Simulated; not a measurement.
**CH2Al (quartet): correlated methods under varied settings at scale of all distances = 1.715**

Aim: run CH2Al (quartet) at one geometry under a spread of methods and options, and see what each costs and gives.

The runs use an electronic-structure code, Gaussian basis; the settings change from run to run.

13 further runs of the same task are left out: 10 that didn't finish, 3 set aside as unsound or not needed.

### 1 What is computed

The geometry derives from a PBE0/def2-TZVP stationary point (not a proven minimum). All distances are scaled together.

4 atoms, charge 0, spin multiplicity 4.

Atoms are counted from 1 here; the program's logs count them from 0.

No contacts short enough for the rule that draws bonds.

### 2 NEVPT4(SD)(3,7)/6-31G

The input, in.yaml:

```yaml
crystal:
  periodic: [false, false, false]
  atoms:
    - {symbol: Al, position_ang: [0.000000, 0.000000, 1.191990]}
    - {symbol: C, position_ang: [0.000000, 0.000000, -2.148490]}
    - {symbol: H, position_ang: [0.000000, 1.571460, -3.153394]}
    - {symbol: H, position_ang: [0.000000, -1.571461, -3.153394]}
basis:
  gaussian: {orbitals: 6-31G}
magnetization: {spin_polarized: false, initial_magnetization: 3}
hamiltonian: {pseudopotentials: {relativity: scalar}}
correlation: {method: fic_nevpt4_sd, electrons: outside_noble_gas, active_space: {window: {electrons: 3, orbitals: 7}, states: [{multiplicity: 4, weights: [1, 1, 0.5]}], root: 2}}
```

On the command line:

```
> dft run in.yaml --threads 1 --pin off --events-out ev --progress --plain --max-ram 2393MiB
```

The program printed, shortened:

```text
Functional definition: HF
  name "HF"
  cite "Fock, Z. Phys. 61, 126 (1930) doi:10.1007/BF01340294"
  parent pbe
[...]
559 factors; integrals over basis functions are off by at most 1.6e-7 eV
[...]
mean field -7644.26527122 eV, -280.9215672483 hartree, gradient 1.3e-6 eV, S^2 3.750000; 26 other end points of the search recorded, 0 dependent functions left out
reference -7644.10398192 eV, -280.9156399756 hartree; 12, 9 occupied and 14, 17 virtual orbitals, 559 factors
state -7644.33308826 eV, -280.9240594784 hartree
state -7644.15823311 eV, -280.9176336704 hartree
state -7644.14547594 eV, -280.9171648529 hartree
state -7644.33308826 eV, -280.9240594784 hartree; corrected -7647.84238476 eV, -281.0530237463 hartree
state -7644.15823311 eV, -280.9176336704 hartree; corrected -7647.67922342 eV, -281.0470276774 hartree
state -7644.14547594 eV, -280.9171648529 hartree; corrected -7647.67160924 eV, -281.0467478616 hartree
state -7644.21215944 eV, -280.9196154265 hartree
state -7644.18062846 eV, -280.9184566843 hartree
state -7644.09919085 eV, -280.9154639072 hartree
state -7644.21215944 eV, -280.9196154265 hartree; corrected -7647.93065879 eV, -281.0562677569 hartree
state -7644.18062846 eV, -280.9184566843 hartree; corrected -7647.89024897 eV, -281.0547827234 hartree
state -7644.09919085 eV, -280.9154639072 hartree; corrected -7647.86628453 eV, -281.0539020464 hartree
state -7644.21215944 eV, -280.9196154265 hartree; corrected -7647.93065879 eV, -281.0562677569 hartree
state -7644.18062846 eV, -280.9184566843 hartree; corrected -7647.89024897 eV, -281.0547827234 hartree
state -7644.09919085 eV, -280.9154639072 hartree; corrected -7647.86628453 eV, -281.0539020464 hartree
WARN: the results are in doubt because another end's mean lies 0.049 eV lower, and its corrected mean 0.159 eV higher
Total energy: -7647.86628453 eV, -281.0539020464 hartree
Relativity: scalar
In doubt: another end's mean lies 0.049 eV lower, and its corrected mean 0.159 eV higher
```

Run time: 4.7 s. Hardware: 1 thread of Intel Xeon 6975P-C, shared host.

The program marks this result as in doubt; its last lines say why.

### 3 MRCISD+Q(relaxed)(7,7)/6-31G

The input, in.yaml:

```yaml
crystal:
  periodic: [false, false, false]
  atoms:
    - {symbol: Al, position_ang: [0.000000, 0.000000, 1.191990]}
    - {symbol: C, position_ang: [0.000000, 0.000000, -2.148490]}
    - {symbol: H, position_ang: [0.000000, 1.571460, -3.153394]}
    - {symbol: H, position_ang: [0.000000, -1.571461, -3.153394]}
basis:
  gaussian: {orbitals: 6-31G}
magnetization: {spin_polarized: false, initial_magnetization: 3}
correlation: {method: fic_mrcisd_q_relaxed, electrons: outside_noble_gas, active_space: {window: {electrons: 7, orbitals: 7}}}
scf: {lower_state_search: full}
```

Launched as before.

The program printed, shortened:

```text
Functional definition: HF
  name "HF"
  cite "Fock, Z. Phys. 61, 126 (1930) doi:10.1007/BF01340294"
  parent pbe
[...]
329 factors; integrals over basis functions are off by at most 1.8e-4 eV
[...]
mean field -7633.07900822 eV, -280.5104796654 hartree, gradient 3.3e-6 eV, S^2 3.750000; 33 other end points of the search recorded, 0 dependent functions left out
reference -7632.92161333 eV, -280.5046955096 hartree; 12, 9 occupied and 14, 17 virtual orbitals, 329 factors
state -7635.81906880 eV, -280.6111750344 hartree
contracted CI cycle   1: correlation -0.00000000 eV, -0.0000000000 hartree, residual 7.15e0 eV
contracted CI cycle   2: correlation -1.43150445 eV, -0.0526068181 hartree, residual 1.86e0 eV
contracted CI cycle   3: correlation -1.51554784 eV, -0.0556953557 hartree, residual 7.34e-1 eV
[...]
contracted CI cycle  13: correlation -2.10222573 eV, -0.0772553707 hartree, residual 1.61e-2 eV
contracted CI cycle  14: correlation -2.10223557 eV, -0.0772557323 hartree, residual 1.04e-2 eV
contracted CI cycle  15: correlation -2.10223982 eV, -0.0772558885 hartree, residual 7.42e-3 eV
contracted CI cycle  16: correlation -2.10224196 eV, -0.0772559670 hartree, residual 4.43e-3 eV
contracted CI cycle  17: correlation -2.10224266 eV, -0.0772559927 hartree, residual 2.35e-3 eV
contracted CI cycle  18: correlation -2.10224287 eV, -0.0772560006 hartree, residual 1.39e-3 eV
contracted CI cycle  19: correlation -2.10224295 eV, -0.0772560035 hartree, residual 8.50e-4 eV
contracted CI cycle  20: correlation -2.10224298 eV, -0.0772560044 hartree, residual 4.76e-4 eV
state -7634.90556679 eV, -280.5776044547 hartree; corrected -7637.38031196 eV, -280.6685496622 hartree
state -7635.81906880 eV, -280.6111750344 hartree; corrected -7637.45710503 eV, -280.6713717557 hartree
Total energy: -7637.45710503 eV, -280.6713717557 hartree
```

Wall time 7 s (1 thread of Intel Xeon 6975P-C, shared host).

From the report: 135 determinants; active occupations 1.92, 1.75, 1.01, 1.00, 1.00, 0.18, 0.14.

### 4 MRCISD+Q(5,4)/6-31G

in.yaml: that of step 3 with these lines changed.

```diff
@@ -10,3 +10,3 @@
 magnetization: {spin_polarized: false, initial_magnetization: 3}
-correlation: {method: fic_mrcisd_q_relaxed, electrons: outside_noble_gas, active_space: {window: {electrons: 7, orbitals: 7}}}
-scf: {lower_state_search: full}
+correlation: {method: fic_mrcisd_q, electrons: outside_noble_gas, active_space: {window: {electrons: 5, orbitals: 4}}}
+scf: {lower_state_search: light}
```

Launched as before.

The program printed, shortened:

```text
Functional definition: HF
  name "HF"
  cite "Fock, Z. Phys. 61, 126 (1930) doi:10.1007/BF01340294"
  parent pbe
[...]
329 factors; integrals over basis functions are off by at most 1.8e-4 eV
[...]
mean field -7633.07900822 eV, -280.5104796654 hartree, gradient 3.3e-6 eV, S^2 3.750000; 26 other end points of the search recorded, 0 dependent functions left out
reference -7632.92161333 eV, -280.5046955096 hartree; 12, 9 occupied and 14, 17 virtual orbitals, 329 factors
state -7633.07900822 eV, -280.5104796654 hartree
contracted CI cycle   1: correlation 0.00000000 eV, 0.0000000000 hartree, residual 1.03e1 eV
contracted CI cycle   2: correlation -3.08233131 eV, -0.1132735862 hartree, residual 3.22e0 eV
contracted CI cycle   3: correlation -3.44370353 eV, -0.1265537706 hartree, residual 1.23e0 eV
contracted CI cycle   4: correlation -3.49622802 eV, -0.1284840100 hartree, residual 5.42e-1 eV
contracted CI cycle   5: correlation -3.51087939 eV, -0.1290224378 hartree, residual 3.54e-1 eV
[...]
contracted CI cycle   8: correlation -3.83015871 eV, -0.1407557365 hartree, residual 1.99e-2 eV
contracted CI cycle   9: correlation -3.83017518 eV, -0.1407563416 hartree, residual 9.17e-3 eV
contracted CI cycle  10: correlation -3.83017872 eV, -0.1407564717 hartree, residual 4.63e-3 eV
contracted CI cycle  11: correlation -3.83017959 eV, -0.1407565038 hartree, residual 1.91e-3 eV
contracted CI cycle  12: correlation -3.83017972 eV, -0.1407565086 hartree, residual 7.24e-4 eV
contracted CI cycle  13: correlation -3.83017974 eV, -0.1407565092 hartree, residual 2.23e-4 eV
state -7632.92161333 eV, -280.5046955096 hartree; corrected -7637.47540983 eV, -280.6720444445 hartree
state -7632.92161333 eV, -280.5046955096 hartree; corrected -7637.47540983 eV, -280.6720444445 hartree
WARN: 1 active orbitals are nearly empty or full. The corrections depend on them more than the energy does, and are more stable in an active space without them
WARN: the results are in doubt because another end's mean lies 0.157 eV lower, and its corrected mean 0.139 eV higher
Total energy: -7637.47540983 eV, -280.6720444445 hartree
In doubt: another end's mean lies 0.157 eV lower, and its corrected mean 0.139 eV higher
```

Run time: 2.2 s. Hardware: 1 thread of Intel Xeon 6975P-C, shared host.

From the report: 2 determinants; active occupations 2.00, 1.00, 1.00, 1.00. The program marks this result as in doubt; its last lines say why.

### 5 BCCD on UHF/6-31G

The input, in.yaml:

```yaml
crystal:
  periodic: [false, false, false]
  atoms:
    - {symbol: Al, position_ang: [0.000000, 0.000000, 1.191990]}
    - {symbol: C, position_ang: [0.000000, 0.000000, -2.148490]}
    - {symbol: H, position_ang: [0.000000, 1.571460, -3.153394]}
    - {symbol: H, position_ang: [0.000000, -1.571461, -3.153394]}
basis:
  gaussian: {orbitals: 6-31G}
magnetization: {spin_polarized: true, initial_magnetization: 3}
correlation: {method: bccd, electrons: valence}
scf: {omitted_lower_state_checks: [cluster_reference]}
```

Launched as before.

The program printed, shortened:

```text
Functional definition: HF
  name "HF"
  cite "Fock, Z. Phys. 61, 126 (1930) doi:10.1007/BF01340294"
  parent pbe
[...]
329 factors; integrals over basis functions are off by at most 1.8e-4 eV
[...]
mean field -7634.10904385 eV, -280.5483327764 hartree, gradient 2.4e-6 eV, S^2 4.461580; 33 other end points of the search recorded, 0 dependent functions left out
6 core orbitals not correlated: weight in the atoms' cores, before any rotation towards them, 1.000 or more for the frozen orbitals, at most 0.000 for the correlated occupied ones
reference -7634.10904385 eV, -280.5483327764 hartree; 6, 3 occupied and 14, 17 virtual orbitals, 329 factors
second order -1.45517399 eV of doubles, -0.00000000 eV of singles
cycle   1  -1.97401715 eV  change   -5.2e-1 eV  update   9.1e-2
[...]
cycle  53  -3.04315009 eV  change   -4.6e-6 eV  update   8.2e-6
WARN: the results are in doubt because among natural orbitals full CI differs from the method by -0.201 eV
Total energy: -7637.15219394 eV, -280.6601664795 hartree
In doubt: among natural orbitals full CI differs from the method by -0.201 eV
Checks for a lower state left out: cluster_reference
```

It took 1.3 s on 1 thread of Intel Xeon 6975P-C, shared host.

From the report: ⟨S²⟩ of the determinant 4.462 (pure quartet: 3.75); correlation -3.0432 eV; largest double amplitude 0.16. The determinant is far from a pure spin state, so its energy mixes those of several spin states (harmless only where they are near-degenerate, as at dissociation). The program marks this result as in doubt; its last lines say why.

### 6 MRCISD+Q(relaxed)(7,6)/6-31G

The input, in.yaml:

```yaml
crystal:
  periodic: [false, false, false]
  atoms:
    - {symbol: Al, position_ang: [0.000000, 0.000000, 1.191990]}
    - {symbol: C, position_ang: [0.000000, 0.000000, -2.148490]}
    - {symbol: H, position_ang: [0.000000, 1.571460, -3.153394]}
    - {symbol: H, position_ang: [0.000000, -1.571461, -3.153394]}
basis:
  gaussian: {orbitals: 6-31G, fitting: {mean_field: def2-universal-jkfit}}
magnetization: {spin_polarized: false, initial_magnetization: 3}
correlation: {method: fic_mrcisd_q_relaxed, electrons: valence, active_space: {window: {electrons: 7, orbitals: 6}}}
```

Launched as before.

The program printed, shortened:

```text
Functional definition: HF
  name "HF"
  cite "Fock, Z. Phys. 61, 126 (1930) doi:10.1007/BF01340294"
  parent pbe
[...]
239 factors; integrals over basis functions are off by at most 1.4e-1 eV
[...]
mean field -7633.07859446 eV, -280.5104644598 hartree, gradient 2.5e-6 eV, S^2 3.750000; 27 other end points of the search recorded, 0 dependent functions left out
[...]
reference -7632.92180774 eV, -280.5047026541 hartree; 12, 9 occupied and 14, 17 virtual orbitals, 239 factors
state -7634.61879041 eV, -280.5670656172 hartree
contracted CI cycle   1: correlation -0.00000000 eV, -0.0000000000 hartree, residual 8.34e0 eV
contracted CI cycle   2: correlation -1.98223110 eV, -0.0728456495 hartree, residual 2.57e0 eV
contracted CI cycle   3: correlation -2.19226033 eV, -0.0805640813 hartree, residual 1.41e0 eV
[...]
contracted CI cycle  10: correlation -3.26647088 eV, -0.1200405906 hartree, residual 3.73e-2 eV
contracted CI cycle  11: correlation -3.26652802 eV, -0.1200426907 hartree, residual 2.18e-2 eV
contracted CI cycle  12: correlation -3.26654712 eV, -0.1200433926 hartree, residual 1.35e-2 eV
contracted CI cycle  13: correlation -3.26655339 eV, -0.1200436231 hartree, residual 7.17e-3 eV
contracted CI cycle  14: correlation -3.26655519 eV, -0.1200436890 hartree, residual 3.32e-3 eV
contracted CI cycle  15: correlation -3.26655560 eV, -0.1200437043 hartree, residual 1.70e-3 eV
contracted CI cycle  16: correlation -3.26655570 eV, -0.1200437080 hartree, residual 9.59e-4 eV
contracted CI cycle  17: correlation -3.26655573 eV, -0.1200437091 hartree, residual 4.71e-4 eV
state -7633.43111553 eV, -280.5234193704 hartree; corrected -7637.33472479 eV, -280.6668743646 hartree
state -7634.61879041 eV, -280.5670656172 hartree; corrected -7637.37622107 eV, -280.6683993247 hartree
Total energy: -7637.37622107 eV, -280.6683993247 hartree
```

It took 3.9 s on 1 thread of Intel Xeon 6975P-C, shared host.

From the report: 55 determinants; active occupations 2.00, 1.80, 1.00, 1.00, 1.00, 0.21.

### 7 CCSD(T) on ROHF/def2-mTZVP

in.yaml: that of step 6 with these lines changed.

```diff
@@ -8,4 +8,4 @@
 basis:
-  gaussian: {orbitals: 6-31G, fitting: {mean_field: def2-universal-jkfit}}
+  gaussian: {orbitals: def2-mTZVP}
 magnetization: {spin_polarized: false, initial_magnetization: 3}
-correlation: {method: fic_mrcisd_q_relaxed, electrons: valence, active_space: {window: {electrons: 7, orbitals: 6}}}
+correlation: {method: ccsd_t, electrons: valence}
```

Same command.

The program printed, shortened:

```text
Functional definition: HF
  name "HF"
  cite "Fock, Z. Phys. 61, 126 (1930) doi:10.1007/BF01340294"
  parent pbe
[...]
439 factors; integrals over basis functions are off by at most 3.0e-4 eV
[...]
mean field -7633.96598380 eV, -280.5430754167 hartree, gradient 2.5e-6 eV, S^2 3.750000; 47 other end points of the search recorded, 0 dependent functions left out
[...]
determinant -7633.96598380 eV, -280.5430754167 hartree, with singles and doubles -7639.16804275 eV, -280.7342475571 hartree
determinant -7633.78222100 eV, -280.5363222584 hartree, with singles and doubles -7639.09894074 eV, -280.7317081049 hartree
determinant -7633.78222100 eV, -280.5363222584 hartree, with singles and doubles -7639.09894081 eV, -280.7317081074 hartree
determinant -7633.77238428 eV, -280.5359607655 hartree, with singles and doubles -7639.06404304 eV, -280.7304256383 hartree
[...]
determinant -7633.71783389 eV, -280.5339560758 hartree, with singles and doubles -7639.23033109 eV, -280.7365366112 hartree
determinant -7633.39651922 eV, -280.5221479794 hartree, with singles and doubles -7639.17827121 eV, -280.7346234461 hartree
determinant -7633.39651922 eV, -280.5221479794 hartree, with singles and doubles -7639.25317721 eV, -280.7373761907 hartree
unrestricted determinant -7635.02686396 eV, -280.5820620435 hartree, S^2 4.4736
6 core orbitals not correlated: weight in the atoms' cores, before any rotation towards them, 1.000 or more for the frozen orbitals, at most 0.000 for the correlated occupied ones
reference -7633.71783389 eV, -280.5339560758 hartree; 6, 3 occupied and 35, 38 virtual orbitals, 439 factors
second order -3.96940545 eV of doubles, -0.16249742 eV of singles
cycle   1  -5.51249552 eV  change    1.7e-6 eV  update   3.6e-6
perturbative correction -0.30097156 eV, -0.0110605008 hartree
Total energy: -7639.53130097 eV, -280.7475970504 hartree
```

It took 17 s on 1 thread of Intel Xeon 6975P-C, shared host.

From the report: correlation -5.8135 eV; T1 0.032; largest double amplitude 0.13.

### 8 All runs side by side


| level | correlated | functions | energy (eV) | from FCI (meV) | time |
| --- | --- | --- | --- | --- | --- |
| NEVPT4(SD)(3,7)/6-31G (excited root 2 of an average, relativity set) † | outside noble gas | 26 | -7647.8663 |  | 4.7 s |
| MRCISD+Q(relaxed)(7,7)/6-31G | outside noble gas | 26 | -7637.4571 | -26.5 | 7 s |
| MRCISD+Q(5,4)/6-31G † | outside noble gas | 26 | -7637.4754 | -44.8 | 2.2 s |
| BCCD on UHF/6-31G † | valence | 26 | -7637.1522 | 278.4 | 1.3 s |
| MRCISD+Q(relaxed)(7,6)/6-31G | valence | 26 | -7637.3762 |  | 3.9 s |
| CCSD(T) on ROHF/def2-mTZVP | valence | 47 | -7639.5313 |  | 17 s |

### 9 Results

| quantity | value |
| --- | --- |
| runs | 6 |
| quickest | BCCD on UHF/6-31G †, 1.3 s |
| slowest | CCSD(T) on ROHF/def2-mTZVP, 17 s |

In words: Total energies in different bases, with other cores or another treatment of relativity can't be set against each other. CCSD(T) on ROHF/def2-mTZVP took 13 times as long as BCCD on UHF/6-31G †; the jobs differ in more than the method. Among the correlated runs with a miss given, it spans -45 to +278 meV.
